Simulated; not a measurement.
# Si2H3+ (singlet): one geometry, many settings

What do other methods and options give for Si2H3+ (singlet) at this geometry, and how long do they take?

Program: an electronic-structure code, Gaussian basis. Level of theory: the settings change from run to run. These are calculated values, not measurements.

17 further runs of the same task are left out: 1 for a known fault of the program, 7 that didn't finish, 9 set aside as unsound or not needed.

## Step 1: The geometry

The geometry is a PBE0/def2-TZVP stationary point (not a proven minimum) of the parent state, kept for this charge and spin.

5 atoms, charge 1, spin multiplicity 1.

Atoms are counted from 1 here; the program's logs count them from 0.

Bond lengths: Si1–Si2 2.282 Å, Si1–H3 1.492 Å, Si1–H4 1.491 Å, Si2–H5 1.528 Å. Angles: Si2–Si1–H3 129.4°, Si2–Si1–H4 123.7°, H3–Si1–H4 106.9°, Si1–Si2–H5 86.8°.

As a file:

```
Si    0.00000    0.02352    1.08974
Si    0.00000   -0.07690   -1.18969
H     0.00000    1.21663    1.98575
H     0.00000   -1.18004    1.96973
H     0.00000    1.45072   -1.17050
```

## Step 2: CCSD(T) on RHF/def2-TZVP

File in.yaml:

```yaml
crystal:
  periodic: [false, false, false]
  atoms:
    - {symbol: Si, position_ang: [0.000000, 0.023519, 1.089742]}
    - {symbol: Si, position_ang: [0.000000, -0.076896, -1.189690]}
    - {symbol: H, position_ang: [0.000000, 1.216633, 1.985750]}
    - {symbol: H, position_ang: [0.000000, -1.180037, 1.969732]}
    - {symbol: H, position_ang: [0.000000, 1.450716, -1.170505]}
basis:
  gaussian: {orbitals: def2-TZVP}
total_charge: 1
magnetization: {spin_polarized: false}
correlation: {method: ccsd_t, electrons: valence}
scf: {omitted_lower_state_checks: [cluster_reference]}
output: {forces: true}
```

Command:

```console
> dft run in.yaml --threads 1 --pin off --events-out ev --progress --plain --max-ram 2393MiB
```

Log:

```text
Functional definition: HF
  name "HF"
  cite "Fock, Z. Phys. 61, 126 (1930) doi:10.1007/BF01340294"
  parent pbe
  exchange = exact_x
  correlation = 0
these checks for a lower state are left out or cut short: cluster_reference
589 factors; integrals over basis functions are off by at most 1.1e-3 eV
mean field evaluation 1: about -15761.4712 eV, gradient 1.1e1 eV
mean field evaluation 2: about -15761.4678 eV, gradient 1.1e1 eV
mean field evaluation 4: about -15762.1303 eV, gradient 6.9e-1 eV
mean field evaluation 8: about -15762.1335 eV, gradient 4.1e-3 eV
mean field evaluation 16: about -15758.5384 eV, gradient 2.7e-2 eV
mean field evaluation 32: about -15762.1329 eV, gradient 4.2e-1 eV
mean field -15762.13348450 eV, -579.2477215977 hartree, gradient 5.0e-6 eV, S^2 0.000000; 3 other end points of the search recorded, 0 dependent functions left out; unrestricted orbitals would lower it
10 core orbitals not correlated: weight in the atoms' cores, before any rotation towards them, 1.000 or more for the frozen orbitals, at most 0.000 for the correlated occupied ones
reference -15762.13348450 eV, -579.2477215977 hartree; 5, 5 occupied and 77, 77 virtual orbitals, 589 factors
second order -4.91013399 eV of doubles, -0.00000000 eV of singles
cycle   1  -5.75288337 eV  change   -8.4e-1 eV  update   7.9e-2
cycle   2  -6.10708137 eV  change   -3.5e-1 eV  update   3.3e-2
cycle   3  -6.13151448 eV  change   -2.4e-2 eV  update   1.1e-2
cycle   4  -6.13178814 eV  change   -2.7e-4 eV  update   5.5e-3
cycle   5  -6.13188737 eV  change   -9.9e-5 eV  update   2.4e-3
cycle   6  -6.13229022 eV  change   -4.0e-4 eV  update   1.1e-3
cycle   7  -6.13265133 eV  change   -3.6e-4 eV  update   5.0e-4
cycle   8  -6.13278224 eV  change   -1.3e-4 eV  update   1.9e-4
cycle   9  -6.13271874 eV  change    6.4e-5 eV  update   7.5e-5
cycle  10  -6.13271027 eV  change    8.5e-6 eV  update   2.9e-5
cycle  11  -6.13271941 eV  change   -9.1e-6 eV  update   1.1e-5
cycle  12  -6.13271883 eV  change    5.8e-7 eV  update   3.8e-6
cycle  13  -6.13271718 eV  change    1.6e-6 eV  update   1.6e-6
perturbative correction -0.20154970 eV, -0.0074068149 hartree
the calculation of the forces begins
Total energy: -15768.46775139 eV, -579.4805016122 hartree
Atom 0 at     0.000000     0.023519     1.089742 Å, force     0.000000     0.148465     2.884981 eV/Å
Atom 1 at     0.000000    -0.076896    -1.189690 Å, force    -0.000000     0.099059    -2.442244 eV/Å
Atom 2 at     0.000000     1.216633     1.985750 Å, force     0.000000    -0.122305    -0.207030 eV/Å
Atom 3 at     0.000000    -1.180037     1.969732 Å, force     0.000000     0.119060    -0.250759 eV/Å
Atom 4 at     0.000000     1.450716    -1.170505 Å, force    -0.000000    -0.244278     0.015053 eV/Å
Dipole moment:    -0.000000     0.044102     0.322559 e Å
Checks for a lower state left out: cluster_reference
```

Run time: 11 s. Hardware: 1 thread of Arm Neoverse V1, shared host; peak memory 0.32 GiB.

From the report: correlation -6.3343 eV; T1 0.014; largest double amplitude 0.06.

## Step 3: MP2 on RHF/cc-pVDZ

in.yaml: that of step 2 with these lines changed.

```diff
@@ -9,7 +9,6 @@
 basis:
-  gaussian: {orbitals: def2-TZVP}
+  gaussian: {orbitals: cc-pVDZ}
 total_charge: 1
 magnetization: {spin_polarized: false}
-correlation: {method: ccsd_t, electrons: valence}
-scf: {omitted_lower_state_checks: [cluster_reference]}
+correlation: {method: mp2, electrons: valence}
 output: {forces: true}
```

Launched as before.

Log:

```text
Functional definition: HF
  name "HF"
  cite "Fock, Z. Phys. 61, 126 (1930) doi:10.1007/BF01340294"
  parent pbe
  exchange = exact_x
  correlation = 0
497 factors; integrals over basis functions are off by at most 1.3e-3 eV
mean field evaluation 1: about -15761.1443 eV, gradient 9.5e0 eV
mean field evaluation 2: about -15761.1458 eV, gradient 9.5e0 eV
mean field evaluation 4: about -15761.6756 eV, gradient 5.2e-1 eV
mean field evaluation 8: about -15761.6778 eV, gradient 1.8e-4 eV
mean field evaluation 16: about -15758.0478 eV, gradient 1.2e-4 eV
mean field -15761.67780743 eV, -579.2309757739 hartree, gradient 6.0e-7 eV, S^2 0.000000; 3 other end points of the search recorded, 0 dependent functions left out; unrestricted orbitals would lower it
mean field evaluation 32: about -15761.6311 eV, gradient 7.5e0 eV
10 core orbitals not correlated: weight in the atoms' cores, before any rotation towards them, 1.000 or more for the frozen orbitals, at most 0.000 for the correlated occupied ones
reference -15761.67780743 eV, -579.2309757739 hartree; 5, 5 occupied and 36, 36 virtual orbitals, 497 factors
second order -4.19611918 eV of doubles, -0.00000000 eV of singles
the calculation of the forces begins
Total energy: -15765.87392660 eV, -579.3851803095 hartree
Atom 0 at     0.000000     0.023519     1.089742 Å, force    -0.000000     0.173570     3.123164 eV/Å
Atom 1 at     0.000000    -0.076896    -1.189690 Å, force     0.000000     0.004286    -2.827501 eV/Å
Atom 2 at     0.000000     1.216633     1.985750 Å, force     0.000000    -0.038286    -0.130986 eV/Å
Atom 3 at     0.000000    -1.180037     1.969732 Å, force     0.000000     0.031290    -0.181329 eV/Å
Atom 4 at     0.000000     1.450716    -1.170505 Å, force    -0.000000    -0.170860     0.016652 eV/Å
Dipole moment:    -0.000000     0.048928     0.343351 e Å
```

Wall time 0.97 s (1 thread of Arm Neoverse V1, shared host).

## Step 4: CISDTQ/STO-3G

in.yaml: that of step 3 with these lines changed.

```diff
@@ -9,6 +9,5 @@
 basis:
-  gaussian: {orbitals: cc-pVDZ}
+  gaussian: {orbitals: STO-3G}
 total_charge: 1
-magnetization: {spin_polarized: false}
-correlation: {method: mp2, electrons: valence}
-output: {forces: true}
+hamiltonian: {pseudopotentials: {relativity: scalar}}
+correlation: {active_space: {ras: {orbitals: [5, 0, 6], electrons: 10, max_holes: 4, max_particles: 4}, fixed_orbitals: true}}
```

Launched as before.

Log:

```text
Functional definition: HF
  name "HF"
  cite "Fock, Z. Phys. 61, 126 (1930) doi:10.1007/BF01340294"
  parent pbe
  exchange = exact_x
  correlation = 0
226 factors; integrals over basis functions are off by at most 4.0e-5 eV
mean field evaluation 1: about -15607.7170 eV, gradient 9.7e0 eV
mean field evaluation 2: about -15607.7267 eV, gradient 9.6e0 eV
mean field evaluation 4: about -15608.2480 eV, gradient 4.1e-1 eV
mean field evaluation 8: about -15608.2492 eV, gradient 7.1e-7 eV
mean field evaluation 16: about -15602.4438 eV, gradient 1.0e-5 eV
mean field evaluation 32: about -15608.2537 eV, gradient 2.1e-1 eV
mean field -15608.24916467 eV, -573.5925771504 hartree, gradient 5.9e-6 eV, S^2 0.000000; 3 other end points of the search recorded, 0 dependent functions left out
reference -15608.24916467 eV, -573.5925771504 hartree; 15, 15 occupied and 6, 6 virtual orbitals, 226 factors
state -15610.88850602 eV, -573.6895711561 hartree
Total energy: -15610.88850602 eV, -573.6895711561 hartree
Relativity: scalar
```

Wall time 0.61 s (1 thread of Arm Neoverse V1, shared host).

From the report: 22,211 determinants.

## Step 5: BCCD(T) on RHF/cc-pVDZ

in.yaml: that of step 4 with these lines changed.

```diff
@@ -9,5 +9,5 @@
 basis:
-  gaussian: {orbitals: STO-3G}
+  gaussian: {orbitals: cc-pVDZ}
 total_charge: 1
-hamiltonian: {pseudopotentials: {relativity: scalar}}
-correlation: {active_space: {ras: {orbitals: [5, 0, 6], electrons: 10, max_holes: 4, max_particles: 4}, fixed_orbitals: true}}
+magnetization: {spin_polarized: false}
+correlation: {method: bccd_t, electrons: valence}
```

The command is unchanged.

Log:

```text
Functional definition: HF
  name "HF"
  cite "Fock, Z. Phys. 61, 126 (1930) doi:10.1007/BF01340294"
  parent pbe
  exchange = exact_x
  correlation = 0
497 factors; integrals over basis functions are off by at most 1.3e-3 eV
mean field evaluation 1: about -15761.1443 eV, gradient 9.5e0 eV
mean field evaluation 2: about -15761.1458 eV, gradient 9.5e0 eV
mean field evaluation 4: about -15761.6756 eV, gradient 5.2e-1 eV
mean field evaluation 8: about -15761.6778 eV, gradient 1.8e-4 eV
mean field evaluation 16: about -15754.8780 eV, gradient 2.1e1 eV
mean field evaluation 32: about -15758.0506 eV, gradient 4.4e-2 eV
mean field evaluation 64: about -15758.0478 eV, gradient 2.9e-6 eV
mean field -15761.67780743 eV, -579.2309757739 hartree, gradient 6.0e-7 eV, S^2 0.000000; 3 other end points of the search recorded, 0 dependent functions left out; unrestricted orbitals would lower it
determinant -15761.67780743 eV, -579.2309757739 hartree, with singles and doubles -15767.09117453 eV, -579.4299133456 hartree
determinant -15758.04781618 eV, -579.0975760560 hartree, with singles and doubles -15764.11116294 eV, -579.3203999398 hartree
10 core orbitals not correlated: weight in the atoms' cores, before any rotation towards them, 1.000 or more for the frozen orbitals, at most 0.000 for the correlated occupied ones
reference -15761.67780743 eV, -579.2309757739 hartree; 5, 5 occupied and 36, 36 virtual orbitals, 497 factors
second order -4.19611918 eV of doubles, -0.00000000 eV of singles
cycle   1  -5.40997024 eV  change    3.4e-3 eV  update   2.7e-3
cycle   2  -5.40914636 eV  change    8.2e-4 eV  update   8.8e-4
cycle   3  -5.40884868 eV  change    3.0e-4 eV  update   5.8e-4
cycle   4  -5.40899096 eV  change   -1.4e-4 eV  update   3.1e-4
cycle   5  -5.40916498 eV  change   -1.7e-4 eV  update   1.1e-4
cycle   6  -5.40921065 eV  change   -4.6e-5 eV  update   3.6e-5
cycle   7  -5.40923691 eV  change   -2.6e-5 eV  update   1.3e-5
cycle   8  -5.40924480 eV  change   -7.9e-6 eV  update   4.2e-6
perturbative correction -0.14293906 eV, -0.0052529135 hartree
Total energy: -15767.22999128 eV, -579.4350147672 hartree
```

It took 1.3 s on 1 thread of Arm Neoverse V1, shared host.

From the report: correlation -5.5522 eV; largest double amplitude 0.07.

## Step 6: CCSDT(Q)/B on RHF/def2-SVP

in.yaml: that of step 5 with these lines changed.

```diff
@@ -9,5 +9,6 @@
 basis:
-  gaussian: {orbitals: cc-pVDZ}
+  gaussian: {orbitals: def2-SVP, fitting: {mean_field: def2-universal-jkfit}}
 total_charge: 1
 magnetization: {spin_polarized: false}
-correlation: {method: bccd_t, electrons: valence}
+correlation: {method: ccsdt_q_b, electrons: outside_noble_gas}
+scf: {lower_state_search: off}
```

Same command.

Log:

```text
Functional definition: HF
  name "HF"
  cite "Fock, Z. Phys. 61, 126 (1930) doi:10.1007/BF01340294"
  parent pbe
  exchange = exact_x
  correlation = 0
these checks for a lower state are left out or cut short: stability, starts, cluster_reference, orbital_swaps, neighbouring_geometries, increment
310 factors; integrals over basis functions are off by at most 3.9e-1 eV
mean field evaluation 1: about -15756.0401 eV, gradient 9.6e0 eV
mean field evaluation 2: about -15756.5035 eV, gradient 2.6e0 eV
mean field evaluation 4: about -15756.5519 eV, gradient 1.3e-1 eV
mean field -15756.55208827 eV, -579.0426090692 hartree, gradient 2.9e-6 eV, S^2 0.000000; 0 other end points of the search recorded, 0 dependent functions left out
10 core orbitals not correlated: weight in the atoms' cores, before any rotation towards them, 1.000 or more for the frozen orbitals, at most 0.000 for the correlated occupied ones
reference -15756.55208827 eV, -579.0426090692 hartree; 5, 5 occupied and 36, 36 virtual orbitals, 310 factors
second order -4.18184896 eV of doubles, -0.00000000 eV of singles
cycle   1  -5.01061945 eV  change   -8.3e-1 eV  update   8.4e-2
cycle   2  -5.50465795 eV  change   -4.9e-1 eV  update   3.9e-2
cycle   3  -5.54463463 eV  change   -4.0e-2 eV  update   1.5e-2
cycle   4  -5.54930706 eV  change   -4.7e-3 eV  update   8.6e-3
cycle   5  -5.55140903 eV  change   -2.1e-3 eV  update   4.6e-3
cycle   6  -5.55095713 eV  change    4.5e-4 eV  update   3.3e-3
cycle   7  -5.55135892 eV  change   -4.0e-4 eV  update   1.9e-3
cycle   8  -5.55325883 eV  change   -1.9e-3 eV  update   1.1e-3
cycle   9  -5.55326957 eV  change   -1.1e-5 eV  update   4.9e-4
cycle  10  -5.55283620 eV  change    4.3e-4 eV  update   2.4e-4
cycle  11  -5.55286550 eV  change   -2.9e-5 eV  update   1.2e-4
cycle  12  -5.55295624 eV  change   -9.1e-5 eV  update   5.8e-5
cycle  13  -5.55303514 eV  change   -7.9e-5 eV  update   2.6e-5
cycle  14  -5.55304702 eV  change   -1.2e-5 eV  update   1.3e-5
cycle  15  -5.55303820 eV  change    8.8e-6 eV  update   7.4e-6
cycle  16  -5.55303144 eV  change    6.8e-6 eV  update   4.1e-6
cycle  17  -5.55303049 eV  change    9.5e-7 eV  update   2.3e-6
cycle  18  -5.55303116 eV  change   -6.6e-7 eV  update   1.4e-6
cycle  19  -5.55303264 eV  change   -1.5e-6 eV  update   8.3e-7
cycle  20  -5.55303305 eV  change   -4.1e-7 eV  update   5.3e-7
perturbative correction -0.00728390 eV, -0.0002676785 hartree
Total energy: -15762.11240522 eV, -579.2469469484 hartree
Checks for a lower state left out: stability, starts, cluster_reference, orbital_swaps, neighbouring_geometries, increment
```

Run time: 7.5 s. Hardware: 1 thread of Arm Neoverse V1, shared host.

From the report: correlation -5.5603 eV; T1 0.014; largest double amplitude 0.09.

## Step 7: CCSDT(Q)/B on RHF/def2-SVP

in.yaml: that of step 6 with these lines changed.

```diff
@@ -9,6 +9,5 @@
 basis:
-  gaussian: {orbitals: def2-SVP, fitting: {mean_field: def2-universal-jkfit}}
+  gaussian: {orbitals: def2-SVP}
 total_charge: 1
 magnetization: {spin_polarized: false}
-correlation: {method: ccsdt_q_b, electrons: outside_noble_gas}
-scf: {lower_state_search: off}
+correlation: {method: ccsdt_q_b, electrons: valence}
```

Same command.

Log:

```text
Functional definition: HF
  name "HF"
  cite "Fock, Z. Phys. 61, 126 (1930) doi:10.1007/BF01340294"
  parent pbe
  exchange = exact_x
  correlation = 0
836 factors; integrals over basis functions are off by at most 1.7e-7 eV
mean field evaluation 1: about -15756.0392 eV, gradient 9.6e0 eV
mean field evaluation 2: about -15756.0394 eV, gradient 9.6e0 eV
mean field evaluation 4: about -15756.5487 eV, gradient 5.4e-1 eV
mean field evaluation 8: about -15756.5512 eV, gradient 1.5e-6 eV
mean field evaluation 16: about -15752.5065 eV, gradient 7.3e0 eV
mean field evaluation 32: about -15752.9645 eV, gradient 4.8e-2 eV
mean field -15756.55119992 eV, -579.0425764229 hartree, gradient 1.5e-6 eV, S^2 0.000000; 3 other end points of the search recorded, 0 dependent functions left out; unrestricted orbitals would lower it
mean field evaluation 64: about -15756.8090 eV, gradient 1.2e0 eV
determinant -15756.55119992 eV, -579.0425764229 hartree, with singles and doubles -15761.93441682 eV, -579.2404059954 hartree
determinant -15752.96454632 eV, -578.9107693345 hartree, with singles and doubles -15758.97504663 eV, -579.1316511469 hartree
10 core orbitals not correlated: weight in the atoms' cores, before any rotation towards them, 1.000 or more for the frozen orbitals, at most 0.000 for the correlated occupied ones
reference -15756.55119992 eV, -579.0425764229 hartree; 5, 5 occupied and 36, 36 virtual orbitals, 836 factors
second order -4.19060918 eV of doubles, -0.00000000 eV of singles
cycle   1  -5.01532712 eV  change   -8.2e-1 eV  update   8.4e-2
cycle   2  -5.50768883 eV  change   -4.9e-1 eV  update   3.9e-2
cycle   3  -5.54761575 eV  change   -4.0e-2 eV  update   1.5e-2
cycle   4  -5.55221229 eV  change   -4.6e-3 eV  update   8.6e-3
cycle   5  -5.55436067 eV  change   -2.1e-3 eV  update   4.6e-3
cycle   6  -5.55394409 eV  change    4.2e-4 eV  update   3.3e-3
cycle   7  -5.55432579 eV  change   -3.8e-4 eV  update   1.9e-3
cycle   8  -5.55621017 eV  change   -1.9e-3 eV  update   1.1e-3
cycle   9  -5.55622789 eV  change   -1.8e-5 eV  update   4.9e-4
cycle  10  -5.55579768 eV  change    4.3e-4 eV  update   2.4e-4
cycle  11  -5.55582574 eV  change   -2.8e-5 eV  update   1.2e-4
cycle  12  -5.55591645 eV  change   -9.1e-5 eV  update   5.8e-5
cycle  13  -5.55599525 eV  change   -7.9e-5 eV  update   2.6e-5
cycle  14  -5.55600737 eV  change   -1.2e-5 eV  update   1.3e-5
cycle  15  -5.55599868 eV  change    8.7e-6 eV  update   7.4e-6
cycle  16  -5.55599193 eV  change    6.7e-6 eV  update   4.1e-6
cycle  17  -5.55599100 eV  change    9.3e-7 eV  update   2.3e-6
cycle  18  -5.55599160 eV  change   -6.0e-7 eV  update   1.4e-6
cycle  19  -5.55599297 eV  change   -1.4e-6 eV  update   8.3e-7
cycle  20  -5.55599353 eV  change   -5.6e-7 eV  update   5.5e-7
perturbative correction -0.00728196 eV, -0.0002676069 hartree
Total energy: -15762.11447540 eV, -579.2470230259 hartree
```

It took 9.5 s on 1 thread of Arm Neoverse V1, shared host.

From the report: correlation -5.5633 eV; T1 0.014; largest double amplitude 0.09.

## Step 8: All runs side by side

Where basis and cores are those of an earlier RCCSDT(Q)/cc-pVDZ run (-15767.2706 eV), and the state is the same kind, the miss against it is given.

```csv
level,correlated,functions,energy (eV),from RCCSDT(Q) (meV),time
CCSD(T) on RHF/def2-TZVP,valence,92,-15768.4678,,11 s
MP2 on RHF/cc-pVDZ,valence,51,-15765.8739,1396.7,0.97 s
CISDTQ/STO-3G (relativity set),outside noble gas,21,-15610.8885,,0.61 s
BCCD(T) on RHF/cc-pVDZ,valence,51,-15767.2300,40.6,1.3 s
CCSDT(Q)/B on RHF/def2-SVP,outside noble gas,51,-15762.1124,,7.5 s
CCSDT(Q)/B on RHF/def2-SVP,valence,51,-15762.1145,,9.5 s
```

## Step 9: What came out

| quantity | value |
| --- | --- |
| runs | 6 |
| quickest | CISDTQ/STO-3G (relativity set), 0.61 s |
| slowest | CCSD(T) on RHF/def2-TZVP, 11 s |

Total energies in different bases, with other cores or another treatment of relativity can't be set against each other. CCSD(T) on RHF/def2-TZVP took 17 times as long as CISDTQ/STO-3G (relativity set); the jobs differ in more than the method. Among the correlated runs with a miss given, it spans +41 to +1397 meV.
